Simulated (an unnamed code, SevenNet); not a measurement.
**Bulk modulus of skutterudite CoSb3: levels of theory against measurement**

Reference value: 95 ± 5 GPa (measured, room temperature, not corrected to a static lattice, our sources range from 85.0 to 95.0; as tabulated in Alexeev et al. (2016), arXiv:1601.07731).

| level (code) | value (GPa) | cell (Å³/atom) |
|---|---|---|
| SevenNet-0 | 81.5 | 23.78 |
| LDA (unnamed code) | 103 | 22.14 |
| PBE (unnamed code) | (withheld) | 23.68 |
| PBEsol (unnamed code) | 96.8 | 22.67 |
| r²SCAN (unnamed code) | 92.0 | 23.21 |

**Question.** What belongs in the gaps?

**Answer.** 
- PBE (unnamed code), value (GPa): 84.7

Differences against the reference: SevenNet-0 -14.2 %, LDA +8.4 %, PBE -10.8 %, PBEsol +1.9 %, r²SCAN -3.2 %.

The reference is not for a static lattice or low temperature, so close values are not ranked against it. Within the reference's own bar: PBEsol, r²SCAN.

The reference isn't brought to a static lattice, while the calculations are for one, so the differences are not the levels' errors alone. A static lattice is as a rule stiffer than a warm one, by over a tenth in soft solids. The crystal itself was run without spin with LDA, PBE, PBEsol, r²SCAN; a magnetic state was not tried in these runs. Each level is taken at its own relaxed cell. Cutoffs differ between the levels. The unnamed code's density-functional and Hartree–Fock values are scalar-relativistic unless marked +SOC, with PAW data made under PBE.

Machine-learned potentials (SevenNet-0) are trained on DFT data: a solid inside that data is no test of them.

Differences are worked out from the printed values.
